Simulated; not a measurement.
Question: V (bcc (W type), space group No. 229) is relaxed with PBEsol (plane waves, PAW). What lattice parameters of the conventional cell result?

Answer: a = 2.958 Å.

Measured, for comparison: a (Å) 3.021 [static lattice; 0 K; as given in Daniel Mejia-Rodriguez, S. B. Trickey, Physical review. B. (2018), arXiv:1807.09216] against 2.958. The calculation is for a static lattice.

Space group Im-3m (bcc (W type)). The PBEsol relaxation kept the symmetry of its start. The workflow began spin-polarised and lost its moments.

Potentials: the later of the program's two PAW sets.
